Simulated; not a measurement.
# AlPH (quartet): PBE, r2SCAN, PBE0, B3LYP, wB97M-V, B2PLYP over vertical spin and charge gaps, cc-pVDZ

Aim: run AlPH (quartet) with these functionals over vertical spin and charge gaps, and hold them against the top wave-function level at the same points.

Program: an electronic-structure code, Gaussian basis. Level of theory: cc-pVDZ, all electrons in the functionals, frozen cores in the correlation of double hybrids and RPA. These are calculated values, not measurements.

Plan: PBE, r2SCAN, PBE0, B3LYP, wB97M-V, B2PLYP, at charge 0, quartet; charge 0, doublet; charge 0, sextet; charge 1, triplet; charge 1, quintet.

16 further runs of the same task are left out: 11 for a known fault of the program, 5 set aside as unsound or not needed.

### Step 1. What is computed

The geometry is a PBE0/def2-TZVP stationary point (not a proven minimum).

3 atoms, charge 0, spin multiplicity 4.

Atoms are counted from 1 here; the program's logs count them from 0.

Bond lengths: Al1–P2 2.392 Å, P2–H3 1.430 Å. Angles: Al1–P2–H3 98.4°.

Geometry (Å):

```xyz
3

Al    0.0000    0.0348    1.3006
P     0.0000   -0.0736   -1.0887
H     0.0000    1.3304   -1.3605
```

No dispersion term is added; wB97M-V holds VV10 nonlocal correlation. B3LYP takes the VWN-RPA correlation.

The geometry shown and the zero of energy belong to the point charge 0, quartet. The yardstick, UCCSDTQ, and other wave-function levels (R restricted, U unrestricted, valence and pair active spaces) come from earlier runs.

### Step 2. PBE, charge 0, quartet

File in.yaml:

```yaml
crystal:
  periodic: [false, false, false]
  atoms:
    - {symbol: Al, position_ang: [0.000000, 0.034843, 1.300562]}
    - {symbol: P, position_ang: [0.000000, -0.073644, -1.088657]}
    - {symbol: H, position_ang: [0.000000, 1.330368, -1.360548]}
basis:
  gaussian: {orbitals: cc-pVDZ}
magnetization: {spin_polarized: true, initial_magnetization: 3}
hamiltonian: {xc: {name: PBE}}
output: {orbitals: {seedname: orbitals}}
```

Run with:

```
> dft run in.yaml --threads 1 --pin off --events-out ev --progress --plain --max-ram 2816MiB --backend cpu
```

Log, cut to the lines that bear on the results:

```text
Functional definition: PBE
  name "PBE"
  cite "Perdew, Burke & Ernzerhof, Phys. Rev. Lett. 77, 3865 (1996) doi:10.1103/PhysRevLett.77.3865"
  parent pbe
[...]
420 factors; integrals over basis functions are off by at most 9.3e-4 eV
[...]
mean field -15890.53315049 eV, -583.9663222902 hartree, gradient 5.2e-6 eV, S^2 3.754775; 4 other end points of the search recorded, 0 dependent functions left out
reference -15890.53318248 eV, -583.9663234657 hartree; 16, 13 occupied and 25, 28 virtual orbitals, 420 factors
Total energy: -15890.53318248 eV, -583.9663234657 hartree
```

Wall time 2.6 s (1 thread of AMD EPYC 7R13, shared host).

From the report: ⟨S²⟩ of the determinant 3.755 (pure quartet: 3.75).

### Step 3. PBE, charge 0, doublet

Changes to in.yaml since step 2:

```diff
@@ -8,3 +8,3 @@
   gaussian: {orbitals: cc-pVDZ}
-magnetization: {spin_polarized: true, initial_magnetization: 3}
+magnetization: {spin_polarized: true, initial_magnetization: 1}
 hamiltonian: {xc: {name: PBE}}
```

The command is unchanged.

Log, cut to the lines that bear on the results:

```text
Functional definition: PBE
  name "PBE"
  cite "Perdew, Burke & Ernzerhof, Phys. Rev. Lett. 77, 3865 (1996) doi:10.1103/PhysRevLett.77.3865"
  parent pbe
[...]
420 factors; integrals over basis functions are off by at most 9.3e-4 eV
[...]
mean field -15892.18190420 eV, -584.0269128717 hartree, gradient 6.0e-6 eV, S^2 0.764616; 14 other end points of the search recorded, 0 dependent functions left out
reference -15892.18193257 eV, -584.0269139142 hartree; 15, 14 occupied and 26, 27 virtual orbitals, 420 factors
Total energy: -15892.18193257 eV, -584.0269139142 hartree
```

It took 10 s on 1 thread of AMD EPYC 7R13, shared host.

From the report: ⟨S²⟩ of the determinant 0.765 (pure doublet: 0.75).

From charge 0, quartet: -38.0 kcal/mol.

### Step 4. PBE, charge 0, sextet

Changes to in.yaml since step 3:

```diff
@@ -8,3 +8,3 @@
   gaussian: {orbitals: cc-pVDZ}
-magnetization: {spin_polarized: true, initial_magnetization: 1}
+magnetization: {spin_polarized: true, initial_magnetization: 5}
 hamiltonian: {xc: {name: PBE}}
```

The command is unchanged.

Log, cut to the lines that bear on the results:

```text
Functional definition: PBE
  name "PBE"
  cite "Perdew, Burke & Ernzerhof, Phys. Rev. Lett. 77, 3865 (1996) doi:10.1103/PhysRevLett.77.3865"
  parent pbe
[...]
420 factors; integrals over basis functions are off by at most 9.3e-4 eV
[...]
mean field -15886.23752557 eV, -583.8084609863 hartree, gradient 4.2e-5 eV, S^2 8.753238; 3 other end points of the search recorded, 0 dependent functions left out
reference -15886.23755782 eV, -583.8084621712 hartree; 17, 12 occupied and 24, 29 virtual orbitals, 420 factors
Total energy: -15886.23755782 eV, -583.8084621712 hartree
```

Wall time 2.8 s (1 thread of AMD EPYC 7R13, shared host).

From the report: ⟨S²⟩ of the determinant 8.753 (pure sextet: 8.75).

From charge 0, quartet: +99.1 kcal/mol.

### Step 5. PBE, charge 1, triplet

Changes to in.yaml since step 4:

```diff
@@ -8,3 +8,4 @@
   gaussian: {orbitals: cc-pVDZ}
-magnetization: {spin_polarized: true, initial_magnetization: 5}
+total_charge: 1
+magnetization: {spin_polarized: true, initial_magnetization: 2}
 hamiltonian: {xc: {name: PBE}}
```

Same command.

Log, cut to the lines that bear on the results:

```text
Functional definition: PBE
  name "PBE"
  cite "Perdew, Burke & Ernzerhof, Phys. Rev. Lett. 77, 3865 (1996) doi:10.1103/PhysRevLett.77.3865"
  parent pbe
[...]
420 factors; integrals over basis functions are off by at most 9.3e-4 eV
[...]
mean field -15884.60688283 eV, -583.7485359708 hartree, gradient 1.4e-5 eV, S^2 2.008738; 0 other end points of the search recorded, 0 dependent functions left out
reference -15884.60691546 eV, -583.7485371698 hartree; 15, 13 occupied and 26, 28 virtual orbitals, 420 factors
Total energy: -15884.60691546 eV, -583.7485371698 hartree
```

Run time: 0.76 s. Hardware: 1 thread of AMD EPYC 7R13, shared host.

From the report: ⟨S²⟩ of the determinant 2.009 (pure triplet: 2.00).

From charge 0, quartet: +136.7 kcal/mol.

### Step 6. PBE, charge 1, quintet

Changes to in.yaml since step 5:

```diff
@@ -9,3 +9,3 @@
 total_charge: 1
-magnetization: {spin_polarized: true, initial_magnetization: 2}
+magnetization: {spin_polarized: true, initial_magnetization: 4}
 hamiltonian: {xc: {name: PBE}}
```

The command is unchanged.

Log, cut to the lines that bear on the results:

```text
Functional definition: PBE
  name "PBE"
  cite "Perdew, Burke & Ernzerhof, Phys. Rev. Lett. 77, 3865 (1996) doi:10.1103/PhysRevLett.77.3865"
  parent pbe
[...]
420 factors; integrals over basis functions are off by at most 9.3e-4 eV
[...]
mean field -15880.45020103 eV, -583.5957807319 hartree, gradient 1.5e-5 eV, S^2 6.002574; 4 other end points of the search recorded, 0 dependent functions left out
reference -15880.45023605 eV, -583.5957820191 hartree; 16, 12 occupied and 25, 29 virtual orbitals, 420 factors
Total energy: -15880.45023605 eV, -583.5957820191 hartree
```

It took 2.4 s on 1 thread of AMD EPYC 7R13, shared host.

From the report: ⟨S²⟩ of the determinant 6.003 (pure quintet: 6.00).

From charge 0, quartet: +232.5 kcal/mol.

### Step 7. r2SCAN, charge 0, quartet

File in.yaml:

```yaml
crystal:
  periodic: [false, false, false]
  atoms:
    - {symbol: Al, position_ang: [0.000000, 0.034843, 1.300562]}
    - {symbol: P, position_ang: [0.000000, -0.073644, -1.088657]}
    - {symbol: H, position_ang: [0.000000, 1.330368, -1.360548]}
basis:
  gaussian: {orbitals: cc-pVDZ}
magnetization: {spin_polarized: true, initial_magnetization: 3}
hamiltonian: {xc: {name: r2SCAN}}
output: {forces: true}
```

Launched as before.

Log:

```text
Functional definition: r2SCAN
  name "r2SCAN"
  cite "Furness, Kaplan, Ning, Perdew & Sun, J. Phys. Chem. Lett. 11, 8208 (2020) doi:10.1021/acs.jpclett.0c02405"
  cite "Furness, Kaplan, Ning, Perdew & Sun, J. Phys. Chem. Lett. 11, 9248 (2020) doi:10.1021/acs.jpclett.0c03077"
  parent r2scan
  parameter k0 = 0.174
  parameter k1 = 0.065
  parameter a1 = 4.9479
  exchange = r2scan_x(k0 = k0, k1 = k1, a1 = a1)
  correlation = r2scan_c
420 factors; integrals over basis functions are off by at most 9.3e-4 eV
mean field evaluation 1: about -15896.5210 eV, gradient 7.3e0 eV
mean field evaluation 2: about -15895.9574 eV, gradient 1.0e1 eV
mean field evaluation 4: about -15897.1416 eV, gradient 6.2e-1 eV
mean field evaluation 8: about -15897.1453 eV, gradient 2.2e-2 eV
mean field evaluation 16: about -15897.1453 eV, gradient 5.4e-5 eV
mean field evaluation 32: about -15896.8990 eV, gradient 3.0e-1 eV
mean field -15897.14530172 eV, -584.2093143662 hartree, gradient 8.8e-6 eV, S^2 3.760474; 4 other end points of the search recorded, 0 dependent functions left out
the calculation of the forces begins
reference -15897.14531340 eV, -584.2093147953 hartree; 16, 13 occupied and 25, 28 virtual orbitals, 420 factors
Total energy: -15897.14531340 eV, -584.2093147953 hartree
Atom 0 at     0.000000     0.034843     1.300562 Å, force    -0.000000     0.004088     0.176383 eV/Å
Atom 1 at     0.000000    -0.073644    -1.088657 Å, force     0.000000    -0.304598    -0.111516 eV/Å
Atom 2 at     0.000000     1.330368    -1.360548 Å, force     0.000000     0.300510    -0.064868 eV/Å
Dipole moment:     0.000000     0.117194     0.021947 e Å
```

Run time: 9.5 s. Hardware: 1 thread of AMD EPYC 7R13, shared host.

From the report: ⟨S²⟩ of the determinant 3.760 (pure quartet: 3.75).

### Step 8. r2SCAN, charge 0, doublet

Changes to in.yaml since step 7:

```diff
@@ -8,4 +8,3 @@
   gaussian: {orbitals: cc-pVDZ}
-magnetization: {spin_polarized: true, initial_magnetization: 3}
+magnetization: {spin_polarized: true, initial_magnetization: 1}
 hamiltonian: {xc: {name: r2SCAN}}
-output: {forces: true}
```

The command is unchanged.

Log, cut to the lines that bear on the results:

```text
Functional definition: r2SCAN
  name "r2SCAN"
  cite "Furness, Kaplan, Ning, Perdew & Sun, J. Phys. Chem. Lett. 11, 8208 (2020) doi:10.1021/acs.jpclett.0c02405"
  cite "Furness, Kaplan, Ning, Perdew & Sun, J. Phys. Chem. Lett. 11, 9248 (2020) doi:10.1021/acs.jpclett.0c03077"
  parent r2scan
[...]
420 factors; integrals over basis functions are off by at most 9.3e-4 eV
[...]
mean field -15898.63688026 eV, -584.2641288665 hartree, gradient 8.2e-6 eV, S^2 0.809164; 13 other end points of the search recorded, 0 dependent functions left out
reference -15898.63689108 eV, -584.2641292640 hartree; 15, 14 occupied and 26, 27 virtual orbitals, 420 factors
Total energy: -15898.63689108 eV, -584.2641292640 hartree
```

Wall time 18 s (1 thread of AMD EPYC 7R13, shared host).

From the report: ⟨S²⟩ of the determinant 0.809 (pure doublet: 0.75).

From charge 0, quartet: -34.4 kcal/mol.

### Step 9. r2SCAN, charge 0, sextet

Changes to in.yaml since step 8:

```diff
@@ -8,3 +8,3 @@
   gaussian: {orbitals: cc-pVDZ}
-magnetization: {spin_polarized: true, initial_magnetization: 1}
+magnetization: {spin_polarized: true, initial_magnetization: 5}
 hamiltonian: {xc: {name: r2SCAN}}
```

Same command.

Log, cut to the lines that bear on the results:

```text
Functional definition: r2SCAN
  name "r2SCAN"
  cite "Furness, Kaplan, Ning, Perdew & Sun, J. Phys. Chem. Lett. 11, 8208 (2020) doi:10.1021/acs.jpclett.0c02405"
  cite "Furness, Kaplan, Ning, Perdew & Sun, J. Phys. Chem. Lett. 11, 9248 (2020) doi:10.1021/acs.jpclett.0c03077"
  parent r2scan
[...]
420 factors; integrals over basis functions are off by at most 9.3e-4 eV
[...]
mean field -15893.16266879 eV, -584.0629553053 hartree, gradient 4.9e-6 eV, S^2 8.756823; 0 other end points of the search recorded, 0 dependent functions left out
reference -15893.16268038 eV, -584.0629557313 hartree; 17, 12 occupied and 24, 29 virtual orbitals, 420 factors
Total energy: -15893.16268038 eV, -584.0629557313 hartree
```

Wall time 3.5 s (1 thread of AMD EPYC 7R13, shared host).

From the report: ⟨S²⟩ of the determinant 8.757 (pure sextet: 8.75).

From charge 0, quartet: +91.8 kcal/mol.

### Step 10. r2SCAN, charge 1, triplet

Changes to in.yaml since step 9:

```diff
@@ -8,3 +8,5 @@
   gaussian: {orbitals: cc-pVDZ}
-magnetization: {spin_polarized: true, initial_magnetization: 5}
+total_charge: 1
+magnetization: {spin_polarized: true, initial_magnetization: 2}
 hamiltonian: {xc: {name: r2SCAN}}
+output: {forces: true}
```

Same command.

Log:

```text
Functional definition: r2SCAN
  name "r2SCAN"
  cite "Furness, Kaplan, Ning, Perdew & Sun, J. Phys. Chem. Lett. 11, 8208 (2020) doi:10.1021/acs.jpclett.0c02405"
  cite "Furness, Kaplan, Ning, Perdew & Sun, J. Phys. Chem. Lett. 11, 9248 (2020) doi:10.1021/acs.jpclett.0c03077"
  parent r2scan
  parameter k0 = 0.174
  parameter k1 = 0.065
  parameter a1 = 4.9479
  exchange = r2scan_x(k0 = k0, k1 = k1, a1 = a1)
  correlation = r2scan_c
420 factors; integrals over basis functions are off by at most 9.3e-4 eV
mean field evaluation 1: about -15886.6261 eV, gradient 2.0e1 eV
mean field evaluation 2: about -15853.0828 eV, gradient 5.3e1 eV
mean field evaluation 4: about -15890.9117 eV, gradient 3.9e0 eV
mean field evaluation 8: about -15891.0803 eV, gradient 4.9e-2 eV
mean field evaluation 16: about -15891.0804 eV, gradient 9.0e-5 eV
mean field -15891.08038586 eV, -583.9864328191 hartree, gradient 9.0e-5 eV, S^2 2.020770; 0 other end points of the search recorded, 0 dependent functions left out
the calculation of the forces begins
reference -15891.08039765 eV, -583.9864332523 hartree; 15, 13 occupied and 26, 28 virtual orbitals, 420 factors
Total energy: -15891.08039765 eV, -583.9864332523 hartree
Atom 0 at     0.000000     0.034843     1.300562 Å, force    -0.000000     0.139926     0.253729 eV/Å
Atom 1 at     0.000000    -0.073644    -1.088657 Å, force     0.000000    -0.384457    -0.424879 eV/Å
Atom 2 at     0.000000     1.330368    -1.360548 Å, force    -0.000000     0.244531     0.171150 eV/Å
Dipole moment:     0.000000     0.135816     0.691119 e Å
```

Wall time 2.4 s (1 thread of AMD EPYC 7R13, shared host).

From the report: ⟨S²⟩ of the determinant 2.021 (pure triplet: 2.00).

From charge 0, quartet: +139.9 kcal/mol.

### Step 11. r2SCAN, charge 1, quintet

Changes to in.yaml since step 10:

```diff
@@ -9,3 +9,3 @@
 total_charge: 1
-magnetization: {spin_polarized: true, initial_magnetization: 2}
+magnetization: {spin_polarized: true, initial_magnetization: 4}
 hamiltonian: {xc: {name: r2SCAN}}
```

Same command.

Log:

```text
Functional definition: r2SCAN
  name "r2SCAN"
  cite "Furness, Kaplan, Ning, Perdew & Sun, J. Phys. Chem. Lett. 11, 8208 (2020) doi:10.1021/acs.jpclett.0c02405"
  cite "Furness, Kaplan, Ning, Perdew & Sun, J. Phys. Chem. Lett. 11, 9248 (2020) doi:10.1021/acs.jpclett.0c03077"
  parent r2scan
  parameter k0 = 0.174
  parameter k1 = 0.065
  parameter a1 = 4.9479
  exchange = r2scan_x(k0 = k0, k1 = k1, a1 = a1)
  correlation = r2scan_c
420 factors; integrals over basis functions are off by at most 9.3e-4 eV
mean field evaluation 1: about -15883.6050 eV, gradient 1.7e1 eV
mean field evaluation 2: about -15872.8686 eV, gradient 3.4e1 eV
mean field evaluation 4: about -15887.1780 eV, gradient 2.3e0 eV
mean field evaluation 8: about -15887.2321 eV, gradient 7.7e-2 eV
mean field evaluation 16: about -15887.2322 eV, gradient 1.9e-5 eV
mean field evaluation 32: about -15886.8547 eV, gradient 1.9e0 eV
mean field -15887.23219915 eV, -583.8450145662 hartree, gradient 1.9e-5 eV, S^2 6.005263; 4 other end points of the search recorded, 0 dependent functions left out
the calculation of the forces begins
reference -15887.23221177 eV, -583.8450150298 hartree; 16, 12 occupied and 25, 29 virtual orbitals, 420 factors
Total energy: -15887.23221177 eV, -583.8450150298 hartree
Atom 0 at     0.000000     0.034843     1.300562 Å, force    -0.000000    -0.701233     0.783089 eV/Å
Atom 1 at     0.000000    -0.073644    -1.088657 Å, force    -0.000000     0.786488     0.454204 eV/Å
Atom 2 at     0.000000     1.330368    -1.360548 Å, force     0.000000    -0.085255    -1.237293 eV/Å
Dipole moment:     0.000000     0.127092     0.053656 e Å
```

Run time: 4.3 s. Hardware: 1 thread of AMD EPYC 7R13, shared host.

From the report: ⟨S²⟩ of the determinant 6.005 (pure quintet: 6.00).

From charge 0, quartet: +228.6 kcal/mol.

### Step 12. PBE0, charge 0, quartet

Changes to in.yaml since step 11:

```diff
@@ -8,5 +8,4 @@
   gaussian: {orbitals: cc-pVDZ}
-total_charge: 1
-magnetization: {spin_polarized: true, initial_magnetization: 4}
-hamiltonian: {xc: {name: r2SCAN}}
-output: {forces: true}
+magnetization: {spin_polarized: true, initial_magnetization: 3}
+hamiltonian: {xc: {name: PBE0}}
+output: {forces: true, orbitals: {seedname: orbitals}}
```

Same command.

Log:

```text
Functional definition: PBE0
  name "PBE0"
  cite "Adamo & Barone, J. Chem. Phys. 110, 6158 (1999) doi:10.1063/1.478522"
  cite "Perdew, Burke & Ernzerhof, Phys. Rev. Lett. 77, 3865 (1996) doi:10.1103/PhysRevLett.77.3865"
  parent pbe
  parameter a = 0.25
  parameter kappa = 0.804
  parameter beta = 0.06672455060314922
  exchange = (1 - a)*pbe_x(kappa = kappa, mu = beta*pi^2/3) + a*exact_x
  correlation = pbe_c(beta = beta)
420 factors; integrals over basis functions are off by at most 9.3e-4 eV
mean field evaluation 1: about -15891.5096 eV, gradient 5.7e0 eV
mean field evaluation 2: about -15891.6429 eV, gradient 5.1e0 eV
mean field evaluation 4: about -15891.9540 eV, gradient 4.2e-1 eV
mean field evaluation 8: about -15892.0072 eV, gradient 5.8e-2 eV
mean field evaluation 16: about -15892.0074 eV, gradient 6.6e-5 eV
mean field -15892.00735975 eV, -584.0204984812 hartree, gradient 5.2e-6 eV, S^2 3.759075; 1 other end points of the search recorded, 0 dependent functions left out
the calculation of the forces begins
reference -15892.00738381 eV, -584.0204993656 hartree; 16, 13 occupied and 25, 28 virtual orbitals, 420 factors
Total energy: -15892.00738381 eV, -584.0204993656 hartree
Atom 0 at     0.000000     0.034843     1.300562 Å, force     0.000000     0.010361     0.206468 eV/Å
Atom 1 at     0.000000    -0.073644    -1.088657 Å, force    -0.000000    -0.292489    -0.153511 eV/Å
Atom 2 at     0.000000     1.330368    -1.360548 Å, force     0.000000     0.282128    -0.052956 eV/Å
Dipole moment:     0.000000     0.117037    -0.006583 e Å
```

Run time: 3.1 s. Hardware: 1 thread of AMD EPYC 7R13, shared host.

From the report: ⟨S²⟩ of the determinant 3.759 (pure quartet: 3.75).

The fields below are evaluated on a grid from the run's orbitals.

Frontier orbitals at PBE0/cc-pVDZ (alpha spin), with the share of their density that lies nearest to each atom:

| orbital | energy (eV) | lies on |
| --- | --- | --- |
| HOMO | -4.03 | Al1 87 %; H3 7 %; P2 6 % |
| LUMO | -2.00 | Al1 88 %; P2 10 % |

ELF in a plane through or near 3 of the atoms.

Ten even steps from ' ' (0.00) to '@' (1.00):
```
                                            ......      
                  ..::::....                ......      
              ..--++******==..        ::======--..      
            ..--**%%%%%%%%##--..    ..--**####**==..    
            ::++##@@@@@@@@%%++--......++##%%%%%%##--..  
          ..--**%%@@@@%%%%%%##++--::==##@@@@@@@@@@**--..
          ..--++##@@##----..####++==**%%@@@@@@@@@@##==..
            ..--++##..++%%++++%%##++==++**@@@@@@@@%%++::
            ..::==**::==##==++%%##--..  ::++@@@@@@##++::
            ..--**%%**--::..##%%**..--**--..**@@%%##==..
          ..==##@@@@@@@@##++####--..##****..==####++::  
          ::**@@@@@@@@@@%%++++**==  ==%%--  ==##**--..  
          ::##@@@@@@@@@@##----****::......--**##**::..  
          ..++@@@@@@@@%%--  ::**%%%%%%##%%@@%%##++..    
            ::**%%@@%%==..  ::**%%@@@@@@@@@@@@##++..    
              ..::::..      ::**%%@@@@@@@@@@%%**--      
                            ::++%%@@@@@@@@%%##++::      
                            ::++##%%%%%%%%##++--..      
                              ::--==++++==--..          
                                ..........              
```
The map spans 8.6 Å across and 6.6 Å up, centred on the molecule. Atoms in the plane (x, y in Å): Al1 (1.7, -0.2), P2 (-0.5, 0.7), H3 (-1.2, -0.5).

log10 of the density (e/Å³) in the same plane.

Values, 10 rows by 14 columns:
```
-4.0 -4.0 -4.0 -3.8 -3.2 -2.8 -2.7 -2.9 -3.0 -3.0 -2.8 -2.7 -2.7 -2.8
-4.0 -4.0 -3.6 -2.8 -2.2 -1.7 -1.6 -1.8 -2.1 -2.3 -2.3 -2.4 -2.6 -2.9
-4.0 -4.0 -3.0 -2.2 -1.5 -0.9 -0.7 -1.1 -1.5 -1.7 -1.7 -1.8 -2.1 -2.6
-4.0 -4.0 -2.7 -1.8 -1.0 -0.2  0.4 -0.3 -0.8 -1.0 -1.0 -1.2 -1.6 -2.3
-4.0 -3.9 -2.6 -1.7 -0.8  0.0  1.6 -0.1 -0.4 -0.4 -0.5 -0.8 -1.3 -2.1
-4.0 -3.9 -2.6 -1.6 -0.6  0.1 -0.2 -0.4 -0.5  1.1  0.9 -0.7 -1.3 -2.1
-4.0 -4.0 -2.7 -1.7 -0.8 -0.1 -0.6 -1.0 -0.7 -0.2 -0.4 -0.9 -1.4 -2.3
-4.0 -4.0 -3.2 -2.4 -1.7 -1.4 -1.6 -1.5 -1.2 -0.9 -1.0 -1.3 -1.8 -2.6
-4.0 -4.0 -4.0 -3.4 -2.9 -2.7 -2.5 -2.1 -1.8 -1.6 -1.7 -1.9 -2.3 -3.0
-4.0 -4.0 -4.0 -4.0 -4.0 -3.7 -3.2 -2.7 -2.4 -2.3 -2.4 -2.6 -2.9 -3.4
```
The map spans 8.6 Å across and 6.6 Å up, centred on the molecule. Atoms in the plane (x, y in Å): Al1 (1.7, -0.2), P2 (-0.5, 0.7), H3 (-1.2, -0.5).

On the surface of density 0.002 e/bohr³ the electrostatic potential runs from -0.56 to 2.05 V.

The spin density lies nearest to Al1 52 %; P2 41 %; H3 6 %.

### Step 13. PBE0, charge 0, doublet

Changes to in.yaml since step 12:

```diff
@@ -8,4 +8,4 @@
   gaussian: {orbitals: cc-pVDZ}
-magnetization: {spin_polarized: true, initial_magnetization: 3}
+magnetization: {spin_polarized: true, initial_magnetization: 1}
 hamiltonian: {xc: {name: PBE0}}
-output: {forces: true, orbitals: {seedname: orbitals}}
+output: {orbitals: {seedname: orbitals}}
```

Launched as before.

Log, cut to the lines that bear on the results:

```text
Functional definition: PBE0
  name "PBE0"
  cite "Adamo & Barone, J. Chem. Phys. 110, 6158 (1999) doi:10.1063/1.478522"
  cite "Perdew, Burke & Ernzerhof, Phys. Rev. Lett. 77, 3865 (1996) doi:10.1103/PhysRevLett.77.3865"
  parent pbe
[...]
420 factors; integrals over basis functions are off by at most 9.3e-4 eV
[...]
mean field -15893.59602061 eV, -584.0788806911 hartree, gradient 9.6e-6 eV, S^2 0.755185; 9 other end points of the search recorded, 0 dependent functions left out
reference -15893.59604217 eV, -584.0788814834 hartree; 15, 14 occupied and 26, 27 virtual orbitals, 420 factors
Total energy: -15893.59604217 eV, -584.0788814834 hartree
```

It took 10 s on 1 thread of AMD EPYC 7R13, shared host.

From the report: ⟨S²⟩ of the determinant 0.755 (pure doublet: 0.75).

From charge 0, quartet: -36.6 kcal/mol.

(Part 1 of 3 ends here.)
